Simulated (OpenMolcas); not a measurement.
**H2O+ (SMILES [OH2+]): a chain of runs**

Aim: a series of 9 runs (ROHF/6-31G, CASSCF(7,6)/6-31G, CASPT2(7,6)/6-31G, CASPT2[IPEA 0](7,6)/6-31G, SC-NEVPT2(7,6)/6-31G, PC-NEVPT2(7,6)/6-31G, MC-PDFT[tPBE](7,6)/6-31G, MRCI(7,6)/6-31G, and more) of H2O+. 

The calculation is run with OpenMolcas 26.06.

**What is known from experiment.**

Rovibronic levels of the Ã⁺ state were measured by PFI-ZEKE photoelectron spectroscopy on a supersonic beam of water in rare gas [1]. Relative to the ground level of the cation, and with linear-molecule bending labels, the term values include 12493.9 ± 1.1 cm⁻¹ for an N = 1 level of Π(060), 13408.8 ± 1.1 cm⁻¹ for the 0₀₀ level of Σ(070) and 14334.4 ± 1.1 cm⁻¹ for the 1₁₁ level of Π(080), F₁ component [1]. These three agree within 1 cm⁻¹ with earlier experimental values tabulated in the same paper [1]. A level at 9920.5 ± 1.1 cm⁻¹ is assigned tentatively to 1₀₁ of Σ(030), from the only line observed and by analogy with Σ(070) [1]. All four levels contain several quanta of bending, so none of them gives the separation of the two potential minima; the matching calculation is one of rovibronic levels with Renner–Teller coupling, not a difference of static energies.

The geometry was retrieved by laser-induced electron diffraction (FT-LIED) on isolated molecules in a 3.2 µm laser field [2]. At 3.4 V/Å, Gaussian fits to the Fourier spectrum give an O–H distance of 1.24 ± 0.08 Å and an H–H distance of 2.04 ± 0.08 Å, from which the H–O–H angle is 111 ± 7° [2]. At 2.5, 3.1 and 3.8 V/Å the O–H distances are 1.14, 1.21 and 1.35 Å, with angles of 115, 117 and 109° [2]. The retrieved bond length rises with field, though the steps between neighbouring fields are comparable with the uncertainty quoted at 3.4 V/Å; the angles differ by little more than the uncertainty quoted at 3.4 V/Å. These are structures of the field-dressed cation: the usual field-free bond length is about 1.0 Å, so a calculation without the field should give a distinctly shorter bond.

Sources

[1] "High-resolution photoelectron-spectroscopic investigation of the H$_2$O$^+$ cation in its ${\mathrm {\tilde A^+}}$ electronic state" (2017, arXiv:1705.00974)
[2] "Imaging an isolated water molecule using a single electron wave packet" (2019, arXiv:1906.06998)

This is context; the session makes no direct comparison.

### Step 1. The molecule

H2O+: 3 atoms, total charge +1, spin state doublet. As SMILES, `[OH2+]`. The O1–H3 distance was set to 1.758 Å, away from the relaxed value. At this shape a bond of the SMILES string is far longer than usual.

Bond lengths: O1–H2 1.005 Å.

### Step 2. The energy at ROHF/6-31G (run 1)

The input, step1.inp:

```
&GATEWAY
  BasLib=$CurrDir
  Coord
  3
  angstrom
  O       -0.276811       0.919783      -0.043766
  H        0.470939       1.407653       0.416564
  H       -0.232290      -0.828700      -0.220940
  Basis=6-31G
  Group=NoSym

&SEWARD

&SCF
  UHF
  Charge=1
  Spin=2
  PrOrbitals=1 1

&RASSCF
  FileOrb=$Project.UnaOrb
  Spin=2
  Nactel=1 0 0
  Inactive=4
  Ras2=1
  OutOrbitals=Canonical
  OrbListing=Nothing
```

The basis set 6-31G is read from a file made from the Basis Set Exchange's data (not shown).

Run with:

```sh
export MOLCAS_MEM=1860
pymolcas step1.inp > step1.log
```

Output:

```text
--- Start Module: gateway ---
[...]
--- Stop Module: gateway /rc=_RC_ALL_IS_WELL_ ---
[...]
      Basis functions           13
[...]
--- Start Module: scf ---
[...]
       Convergence after  19 Iterations
[...]
::    Total SCF energy                                -75.4794585054
[...]
      Total spin, S                                     0.6717637175
[...]
--- Stop Module: scf /rc=_RC_ALL_IS_WELL_ ---
[...]
--- Start Module: rasscf ---
[...]
      Number of active orbitals                  1
[...]
      Spin quantum number                      0.5
[...]
      Active orbitals                            1
[...]
      Number of CSFs                             1
[...]
      Number of root(s) required                 1
[...]
      Convergence after 11 iterations
[...]
      printout of CI-coefficients larger than  0.05 for root  1
      energy=     -75.468442
      conf/sym  1     Coeff  Weight
             1  u   1.00000 1.00000
      Natural orbitals and occupation numbers for root  1
      sym 1:   1.000000
      ************************************************************************************************************************
      *                                                    Final results                                                     *
[...]
::    RASSCF root number  1 Total energy:    -75.46844229
[...]
      Total electronic charge=    9.000000
      Total            charge=    1.000000
[...]
      Dipole Moment (debye):
      Origin of the operator (angstrom)=   -0.2325    0.8492   -0.0279
                   X=  1.9990E+00               Y= -4.4733E+00               Z=  5.6569E-01           Total=  4.9322E+00
      Center of Charge (angstrom)
[...]
--- Stop Module: rasscf /rc=_RC_ALL_IS_WELL_ ---
[...]
```

Wall time 3.6 s (1 thread of AMD EPYC 7R43 (Zen 3), shared host); peak memory 0.37 GiB.

### Step 3. A single-point energy at CASSCF(7,6)/6-31G (run 2)

The input, step2.inp:

```
&GATEWAY
BasLib=$CurrDir
Coord
3
angstrom
O       -0.276811       0.919783      -0.043766
H        0.470939       1.407653       0.416564
H       -0.232290      -0.828700      -0.220940
Basis=6-31G
Group=NoSym
&SEWARD
&RASSCF
FileOrb=$CurrDir/step1.RasOrb
Spin=2
Nactel=7 0 0
Inactive=1
Ras2=6
OrbListing=Nothing
```

The basis set 6-31G is read from a file made from the Basis Set Exchange's data (not shown).

Run with:

```sh
export MOLCAS_MEM=1860
pymolcas step2.inp > step2.log
```

Output:

```text
--- Start Module: gateway ---
[...]
--- Stop Module: gateway /rc=_RC_ALL_IS_WELL_ ---
--- Start Module: seward ---
[...]
      Basis functions           13
--- Stop Module: seward /rc=_RC_ALL_IS_WELL_ ---
[...]
--- Start Module: rasscf ---
[...]
      Number of active orbitals                  6
[...]
      Spin quantum number                      0.5
[...]
      Active orbitals                            6
[...]
      Number of CSFs                           210
[...]
      Number of root(s) required                 1
[...]
      Convergence after 11 iterations
[...]
      printout of CI-coefficients larger than  0.05 for root  1
      energy=     -75.542081
      conf/sym  111111     Coeff  Weight
             1  222u00  -0.96491 0.93105
             5  22udu0  -0.09503 0.00903
             6  22uud0  -0.05696 0.00324
            32  220u20  -0.19524 0.03812
            44  2uduud   0.05248 0.00275
            61  202u02  -0.09455 0.00894
      Natural orbitals and occupation numbers for root  1
      sym 1:   1.998861   1.972470   1.903228   1.000000   0.097080   0.028361
      ************************************************************************************************************************
      *                                                    Final results                                                     *
[...]
::    RASSCF root number  1 Total energy:    -75.54208105
[...]
      Total electronic charge=    9.000000
      Total            charge=    1.000000
[...]
      Dipole Moment (debye):
      Origin of the operator (angstrom)=   -0.2325    0.8492   -0.0279
                   X=  1.8851E+00               Y= -2.9810E+00               Z=  6.7584E-01           Total=  3.5912E+00
      Center of Charge (angstrom)
[...]
--- Stop Module: rasscf /rc=_RC_ALL_IS_WELL_ ---
[...]
```

Wall time 3.9 s (1 thread of AMD EPYC 7R43 (Zen 3), shared host); peak memory 0.37 GiB.

Runs 3 to 4 aren't shown in full; the table further down has their settings and results.

### Step 4. The energy at SC-NEVPT2(7,6)/6-31G (run 5)

The input, step5.input:

```
* H2O NEVPT2
>>> EXPORT MOLCAS_PRINT=2

&GATEWAY
 BasLib = $CurrDir
 Coord
 3
 angstrom
 O       -0.276811       0.919783      -0.043766
 H        0.470939       1.407653       0.416564
 H       -0.232290      -0.828700      -0.220940
 Basis = 6-31G
 Group = NoSym

&SEWARD

&RASSCF
 FileOrb = $CurrDir/step2.RasOrb
 Spin = 2
 Nactel = 7 0 0
 Inactive = 1
 Ras2 = 6
 OrbListing = Nothing

&CASPT2
 SC-NEVPT2
 Frozen = 1
```

The basis set 6-31G is read from a file made from the Basis Set Exchange's data (not shown).

Run with:

```sh
export MOLCAS_MEM=1860
pymolcas step5.input > step5.log
```

Output:

```text
--- Start Module: gateway ---
[...]
      Basis functions           13
[...]
--- Start Module: rasscf ---
[...]
      Number of active orbitals                  6
[...]
      Spin quantum number                      0.5
[...]
      Active orbitals                            6
[...]
      Number of CSFs                           210
[...]
      Number of root(s) required                 1
[...]
      Convergence after  5 iterations
[...]
      printout of CI-coefficients larger than  0.05 for root  1
      energy=     -75.542081
      conf/sym  111111     Coeff  Weight
             1  222u00  -0.96492 0.93107
             5  22udu0  -0.09502 0.00903
             6  22uud0  -0.05695 0.00324
            32  220u20  -0.19521 0.03811
            44  2uduud   0.05248 0.00275
            61  202u02  -0.09454 0.00894
      Natural orbitals and occupation numbers for root  1
      sym 1:   1.998861   1.972472   1.903256   1.000000   0.097051   0.028359
      ************************************************************************************************************************
      *                                                    Final results                                                     *
[...]
::    RASSCF root number  1 Total energy:    -75.54208105
[...]
      Total electronic charge=    9.000000
      Total            charge=    1.000000
[...]
      Dipole Moment (debye):
      Origin of the operator (angstrom)=   -0.2325    0.8492   -0.0279
                   X=  1.8852E+00               Y= -2.9815E+00               Z=  6.7585E-01           Total=  3.5917E+00
      Center of Charge (angstrom)
[...]
      E2 (Variational):          -0.0453060083
[...]
      E2 (Variational):          -0.0432030079
      Total energy:             -75.5852840544
[...]
      Reference weight:           0.98824
[...]
::    SC-NEVPT2 Root  1     Total energy:    -75.58528405
[...]
```

Run time: 3.9 s. Hardware: 1 thread of AMD EPYC 7R43 (Zen 3), shared host; peak memory 0.36 GiB.

Runs 6 to 8 aren't shown in full; the table further down has their settings and results.

### Step 5. The energy at MRACPF(7,6)/6-31G (run 9)

The input, step9.input:

```
&GATEWAY
 BASLIB=$CurrDir
 COORD
 3
 angstrom
 O       -0.276811       0.919783      -0.043766
 H        0.470939       1.407653       0.416564
 H       -0.232290      -0.828700      -0.220940
 BASIS=6-31G
 GROUP=NoSym

&SEWARD

&RASSCF
 FILEORB=$CurrDir/step2.RasOrb
 SPIN=2
 NACTEL=7 0 0
 INACTIVE=1
 RAS2=6
 ORBLISTING=Nothing

&MOTRA
 LUMORB
 FROZEN=1

&GUGA
 ELECTRONS=7
 SPIN=2
 INACTIVE=0
 ACTIVE=6
 CIALL=1

&MRCI
 ACPF
```

The basis set 6-31G is read from a file made from the Basis Set Exchange's data (not shown).

Run with:

```sh
export MOLCAS_MEM=1860
pymolcas step9.input > step9.log
```

Output:

```text
[...]
      Basis functions           13
[...]
      Number of active orbitals                  6
[...]
      Spin quantum number                      0.5
[...]
      Active orbitals                            6
[...]
      Number of CSFs                           210
[...]
      Number of root(s) required                 1
[...]
      Convergence after  5 iterations
[...]
      printout of CI-coefficients larger than  0.05 for root  1
      energy=     -75.542081
      conf/sym  111111     Coeff  Weight
             1  222u00  -0.96492 0.93107
             5  22udu0  -0.09502 0.00903
             6  22uud0  -0.05695 0.00324
            32  220u20  -0.19521 0.03811
            44  2uduud   0.05248 0.00275
            61  202u02  -0.09454 0.00894
      Natural orbitals and occupation numbers for root  1
      sym 1:   1.998861   1.972472   1.903256   1.000000   0.097051   0.028359
      ************************************************************************************************************************
      *                                                    Final results                                                     *
[...]
::    RASSCF root number  1 Total energy:    -75.54208105
[...]
      Dipole Moment (debye):
      Origin of the operator (angstrom)=   -0.2325    0.8492   -0.0279
                   X=  1.8852E+00               Y= -2.9815E+00               Z=  6.7585E-01           Total=  3.5917E+00
      Center of Charge (angstrom)
[...]
       USE THE DEFAULT ACPF G-VALUE GFAC=  0.28571428571428570
[...]
    MR ACPF CALCULATION.
[...]
            REFERENCE CI ENERGY:   -75.54208105
[...]
        ACPF CORRELATION ENERGY:    -0.05297786
                    ACPF ENERGY:   -75.59505891
[...]
      Total electronic charge=    9.000000
      Total            charge=    1.000000
[...]
  ACPF State   1     Total energy:    -75.59505891
[...]
```

Wall time 3.3 s (1 thread of AMD EPYC 7R43 (Zen 3), shared host); peak memory 0.37 GiB.

### Step 6. Overview of the runs

```csv
run,level,active rule,inactive,energy (Eh),wall time
1,ROHF/6-31G,–,–,-75.468442,3.6 s
2,"CASSCF(7,6)/6-31G",full valence,1,-75.542081,3.9 s
3,"CASPT2(7,6)/6-31G",full valence,1,-75.588462,3.3 s
4,"CASPT2[IPEA 0](7,6)/6-31G",full valence,1,-75.589462,5.4 s
5,"SC-NEVPT2(7,6)/6-31G",full valence,1,-75.585284,3.9 s
6,"PC-NEVPT2(7,6)/6-31G",full valence,1,-75.587387,3.3 s
7,"MC-PDFT[tPBE](7,6)/6-31G",full valence,1,-75.751806,3 s
8,"MRCI(7,6)/6-31G",full valence,1,-75.594352,3.6 s
9,"MRACPF(7,6)/6-31G",full valence,1,-75.595059,3.3 s
```

### Step 7. Results

| quantity | value |
| --- | --- |
| run 9, MRACPF(7,6)/6-31G: total energy | -75.59506 Eh |

What this shows: Below the ROHF energy at the same shape and in the same basis (6-31G): CASSCF(7,6) -73.6 mEh; CASPT2(7,6) -120.0 mEh; CASPT2[IPEA 0](7,6) -121.0 mEh; SC-NEVPT2(7,6) -116.8 mEh; PC-NEVPT2(7,6) -118.9 mEh; MRCI(7,6) -125.9 mEh. Active-space methods hold only the correlation inside their space unless a perturbation or CI step follows. All runs together took 33 s, the longest 5.4 s.
